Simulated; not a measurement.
We consider 1T (CdI2-type) TiSe₂ (undistorted form, which takes a superstructure on cooling), described by r²SCAN-D4 (PAW).

Numerical settings: plane-wave cutoff 500 eV, 18×18×8 k mesh (along the axes of the cell as run), Fermi–Dirac smearing 0.05 eV, no spin polarisation, scalar-relativistic PAW data made under PBE.

Computed at the level's own relaxed cell.

Question: Estimate the equilibrium volume per atom, lattice parameter a and c axis length that the calculation returns.

Answer: 
- equilibrium volume per atom: 22.32 Å³/atom
- lattice parameter a: 3.548 Å
- c axis length: 6.142 Å

Measured, for comparison: lattice constant a 3.536 Å (temperature not stated, no zero-point or thermal correction; as tabulated in Björkman (2014), arXiv:1406.2436); lattice parameter c 5.996 Å (temperature not stated, zero-point anharmonic expansion removed (computed with revB86b-DF2); no thermal correction; as tabulated in Björkman (2014), arXiv:1406.2436). Computed (rounded) less measured: lattice constant a +0.3 %, lattice parameter c +2.4 %.

Computed values are for the static lattice.

Cost on a shared machine: very roughly 3.0 core-minutes.

The program is a code for electronic structure.
